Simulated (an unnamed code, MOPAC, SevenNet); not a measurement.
**Zinc-blende InAs, bulk modulus**

Reference value: 58.6 GPa (measured, 0 K value with the zero-point phonon effect removed; as tabulated in Mejia-Rodriguez and Trickey (2018), arXiv:1807.09216).

### Question
What do PM6 semi-empirical Hartree-Fock (MOPAC), SevenNet-l3i5, LDA, PBE, PBE+SOC, PBEsol+SOC, r²SCAN, HSE06, PBE0 give, and how far is each from the reference?

### Answer

| level (code) | value (GPa) | cell (Å³/atom) | error (%) |
|---|---|---|---|
| PM6 semi-empirical Hartree-Fock (MOPAC) (MOPAC) | 130 | 26.68 | +122 |
| SevenNet-l3i5 (SevenNet) | 49.1 | 29.67 | -16.2 |
| LDA (unnamed code) | 60.1 | 27.35 | +2.6 |
| PBE (unnamed code) | 48.5 | 29.60 | -17.2 |
| PBE+SOC (unnamed code) | 48.5 | 29.57 | -17.2 |
| PBEsol+SOC (unnamed code) | 55.8 | 28.17 | -4.8 |
| r²SCAN (unnamed code) | 57.2 | 28.50 | -2.4 |
| HSE06 (unnamed code) | 58.0 | 28.49 | -1.0 |
| PBE0 (unnamed code) | 59.3 | 28.39 | +1.2 |

Nearest, and too close to rank with a margin of 5.0 % (twice that across the reference) picked here for doubts on the reference and the settings: HSE06 (-1.0 %), PBE0 (+1.2 %), r²SCAN (-2.4 %), LDA (+2.6 %), PBEsol+SOC (-4.8 %). PM6 semi-empirical Hartree-Fock (MOPAC) (+122 %) lies farthest from it. Within 10 %: LDA, PBEsol+SOC, r²SCAN, HSE06, PBE0. The least costly first-principles kind among them: DFT without exact exchange (LDA, PBEsol+SOC, r²SCAN).

PM6 semi-empirical Hartree-Fock (MOPAC): the method was fitted mainly to molecules. PM6 semi-empirical Hartree-Fock (MOPAC): the run uses a supercell at the zone centre in place of a k mesh. Each level is taken at its own relaxed cell. Cutoffs and k meshes differ between the levels. The unnamed code's density-functional and Hartree–Fock values are scalar-relativistic unless marked +SOC, with PAW data made under PBE.

Machine-learned potentials (SevenNet-l3i5) are trained on DFT data, which may include these solids.

Differences are worked out from the printed values.

The unnamed code is a program for electronic structure.
